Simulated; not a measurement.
**MgNH (singlet): one geometry, many settings at distance N1–Mg2 = 4.081 Å**

Aim: run MgNH (singlet) at one geometry under a spread of methods and options, and see what each costs and gives.

Computed with an electronic-structure code, Gaussian basis. Level: the settings change from run to run.

41 further runs of the same task are left out: 14 for a known fault of the program, 22 that didn't finish, 5 set aside as unsound or not needed.

## (1) The geometry

The geometry derives from a PBE0/def2-TZVP stationary point (not a proven minimum). One bond is set to the value named and the two fragments are kept rigid.

3 atoms, charge 0, spin multiplicity 1.

Atoms are counted from 1 here; the program's logs count them from 0.

Bond lengths: N1–H3 1.028 Å.

## (2) CCSD on RHF/x2c-TZVPPall

in.yaml

```yaml
crystal:
  periodic: [false, false, false]
  atoms:
    - {symbol: N, position_ang: [0.000000, -0.424325, 1.210618]}
    - {symbol: Mg, position_ang: [0.000000, -0.082612, -2.856050]}
    - {symbol: H, position_ang: [0.000000, 0.506937, 1.645432]}
basis:
  gaussian: {orbitals: x2c-TZVPPall}
magnetization: {spin_polarized: false}
correlation: {method: ccsd, electrons: valence}
accuracy: high
```

On the command line:

```console
> dft run in.yaml --threads 1 --pin off --events-out ev --progress --plain --max-ram 2393MiB
```

Standard output (excerpt; [...] marks lines left out):

```text
Functional definition: HF
  name "HF"
  cite "Fock, Z. Phys. 61, 126 (1930) doi:10.1007/BF01340294"
  parent pbe
[...]
1150 factors; integrals over basis functions are off by at most 5.5e-9 eV
[...]
mean field -6934.00514554 eV, -254.8199890609 hartree, gradient 2.0e-8 eV, S^2 0.000000; 8 other end points of the search recorded, 0 dependent functions left out; unrestricted orbitals would lower it
[...]
determinant -6934.00514554 eV, -254.8199890609 hartree, with singles and doubles -6944.57719487 eV, -255.2085047082 hartree
determinant -6933.98324774 eV, -254.8191843317 hartree, with singles and doubles -6944.57742318 eV, -255.2085130983 hartree
determinant -6934.00514554 eV, -254.8199890609 hartree, with singles and doubles -6944.55448795 eV, -255.2076702439 hartree
determinant -6933.98324774 eV, -254.8191843317 hartree, with singles and doubles -6944.52645786 eV, -255.2066401574 hartree
unrestricted determinant -6936.03818342 eV, -254.8947018253 hartree, S^2 1.0171
2 core orbitals not correlated: weight in the atoms' cores, before any rotation towards them, 1.000 or more for the frozen orbitals, at most 0.000 for the correlated occupied ones
reference -6934.00514554 eV, -254.8199890609 hartree; 8, 8 occupied and 67, 67 virtual orbitals, 1150 factors
second order -9.39604419 eV of doubles, -0.00000000 eV of singles
cycle   1  -10.54934144 eV  change    9.7e-7 eV  update   3.1e-6
[...]
cycle  21  -10.54933277 eV  change  -1.4e-10 eV  update  9.0e-10
Total energy: -6944.55447830 eV, -255.2076698896 hartree
Relativity: scalar
```

Wall time 12 s (1 thread of Arm Neoverse V2, shared host); peak memory 0.31 GiB.

From the report: correlation -10.5493 eV; T1 0.012; largest double amplitude 0.20.

## (3) NEVPT4(SD)(2,7)/6-31G

in.yaml

```yaml
crystal:
  periodic: [false, false, false]
  atoms:
    - {symbol: N, position_ang: [0.000000, -0.424325, 1.210618]}
    - {symbol: Mg, position_ang: [0.000000, -0.082612, -2.856050]}
    - {symbol: H, position_ang: [0.000000, 0.506937, 1.645432]}
basis:
  gaussian: {orbitals: 6-31G}
correlation: {method: fic_nevpt4_sd, electrons: all, active_space: {window: {electrons: 2, orbitals: 7}, states: [{multiplicity: 1, weights: [1, 1]}, {multiplicity: 3, weights: [1]}]}}
scf: {lower_state_search: light}
```

The command is unchanged.

Standard output (excerpt; [...] marks lines left out):

```text
Functional definition: HF
  name "HF"
  cite "Fock, Z. Phys. 61, 126 (1930) doi:10.1007/BF01340294"
  parent pbe
[...]
489 factors; integrals over basis functions are off by at most 2.2e-7 eV
[...]
mean field -6923.43900013 eV, -254.4316903791 hartree, gradient 2.6e-6 eV, S^2 0.000000; 11 other end points of the search recorded, 0 dependent functions left out; unrestricted orbitals would lower it
reference -6923.43900013 eV, -254.4316903791 hartree; 10, 10 occupied and 14, 14 virtual orbitals, 489 factors
state -6924.55207589 eV, -254.4725951591 hartree
state -6924.55192415 eV, -254.4725895827 hartree
state -6924.55207589 eV, -254.4725951591 hartree; corrected -6927.10768060 eV, -254.5665118998 hartree
state -6924.55192415 eV, -254.4725895827 hartree; corrected -6927.10888900 eV, -254.5665563076 hartree
state -6926.32373171 eV, -254.5377023097 hartree
state -6926.32373171 eV, -254.5377023097 hartree; corrected -6929.05688816 eV, -254.6381439564 hartree
[...]
state -6926.32373171 eV, -254.5377023097 hartree; corrected -6929.05688816 eV, -254.6381439564 hartree
state -6924.10128523 eV, -254.4560289078 hartree
state -6920.60000034 eV, -254.3273590614 hartree
state -6924.10128523 eV, -254.4560289078 hartree; corrected -6926.75429548 eV, -254.5535252363 hartree
state -6920.60000034 eV, -254.3273590614 hartree; corrected -6939.17103262 eV, -255.0098319099 hartree
state -6921.48011973 eV, -254.3597028522 hartree
state -6921.48011973 eV, -254.3597028522 hartree; corrected -6924.21863533 eV, -254.4603414445 hartree
state -6924.55207589 eV, -254.4725951591 hartree; corrected -6927.10768060 eV, -254.5665118998 hartree
state -6924.55192415 eV, -254.4725895827 hartree; corrected -6927.10888900 eV, -254.5665563076 hartree
state -6926.32373171 eV, -254.5377023097 hartree; corrected -6929.05688816 eV, -254.6381439564 hartree
[...]
WARN: 3 active orbitals are nearly empty or full. The corrections depend on them more than the energy does, and are more stable in an active space without them
Total energy: -6927.75781925 eV, -254.5904040546 hartree
```

Run time: 7 s. Hardware: 1 thread of Arm Neoverse V2, shared host.

From the report: 25 determinants; active occupations (of the averaged states) 1.00, 1.00, 0.00, 0.00, 0.00, 0.00, 0.00. The report marks this result as in doubt.

## (4) BCCD(T) on UHF/def2-mTZVP

in.yaml

```yaml
crystal:
  periodic: [false, false, false]
  atoms:
    - {symbol: N, position_ang: [0.000000, -0.424325, 1.210618]}
    - {symbol: Mg, position_ang: [0.000000, -0.082612, -2.856050]}
    - {symbol: H, position_ang: [0.000000, 0.506937, 1.645432]}
basis:
  gaussian: {orbitals: def2-mTZVP}
magnetization: {spin_polarized: true, initial_magnetization: 0}
correlation: {method: bccd_t, electrons: valence}
output: {forces: true}
```

The command is unchanged.

Standard output (excerpt; [...] marks lines left out):

```text
Functional definition: HF
  name "HF"
  cite "Fock, Z. Phys. 61, 126 (1930) doi:10.1007/BF01340294"
  parent pbe
[...]
336 factors; integrals over basis functions are off by at most 1.2e-3 eV
[...]
mean field -6926.69629839 eV, -254.5513938824 hartree, gradient 7.5e-11 eV, S^2 1.007377; 11 other end points of the search recorded, 0 dependent functions left out
determinant -6926.69629839 eV, -254.5513938824 hartree, with singles and doubles -6933.06265454 eV, -254.7853531557 hartree
determinant -6924.68391655 eV, -254.4774402141 hartree, with singles and doubles -6931.47529758 eV, -254.7270188634 hartree
determinant -6924.66009612 eV, -254.4765648293 hartree, with singles and doubles -6931.46885234 eV, -254.7267820051 hartree
determinant -6923.25787295 eV, -254.4250340780 hartree, with singles and doubles -6929.50147552 eV, -254.6544822407 hartree
2 core orbitals not correlated: weight in the atoms' cores, before any rotation towards them, 1.000 or more for the frozen orbitals, at most 0.000 for the correlated occupied ones
reference -6926.69629839 eV, -254.5513938824 hartree; 8, 8 occupied and 26, 26 virtual orbitals, 336 factors
second order -5.32678120 eV of doubles, -0.00000000 eV of singles
cycle   1  -6.36281860 eV  change    3.5e-3 eV  update   8.6e-3
[...]
cycle   9  -6.43642961 eV  change    1.6e-9 eV  update   1.6e-9
perturbative correction -0.31191632 eV, -0.0114627134 hartree
WARN: the results are in doubt because among natural orbitals full CI differs from the method by +1.987 eV
[...]
Total energy: -6933.44464432 eV, -254.7993910213 hartree
Atom 0 at     0.000000    -0.424325     1.210618 Å, force     0.000000    -0.714690    -0.335603 eV/Å
Atom 1 at     0.000000    -0.082612    -2.856050 Å, force    -0.000000     0.000221     0.004705 eV/Å
Atom 2 at     0.000000     0.506937     1.645432 Å, force     0.000000     0.714468     0.330898 eV/Å
Dipole moment:     0.000000     0.308850     0.166501 e Å
In doubt: among natural orbitals full CI differs from the method by +1.987 eV
```

Run time: 9.5 s. Hardware: 1 thread of Arm Neoverse V2, shared host.

From the report: ⟨S²⟩ of the determinant 1.007 (pure singlet: 0.00); correlation -6.7483 eV; largest double amplitude 0.32. The determinant is far from a pure spin state, so its energy mixes those of several spin states (harmless only where they are near-degenerate, as at dissociation). The program marks this result as in doubt; its last lines say why.

## (5) All runs side by side

 † marks a result that the program doubts.

| level | correlated | functions | energy (eV) | time |
| --- | --- | --- | --- | --- |
| CCSD on RHF/x2c-TZVPPall | valence | 77 | -6944.5545 | 12 s |
| NEVPT4(SD)(2,7)/6-31G (mean of several states) † | all | 24 | -6927.7578 | 7 s |
| BCCD(T) on UHF/def2-mTZVP † | valence | 36 | -6933.4446 | 9.5 s |

## (6) Outcome

| quantity | value |
| --- | --- |
| runs | 3 |
| quickest | NEVPT4(SD)(2,7)/6-31G (mean of several states) †, 7 s |
| slowest | CCSD on RHF/x2c-TZVPPall, 12 s |

In words: Total energies in different bases, with other cores or another treatment of relativity can't be set against each other. The times lie within a factor of two.
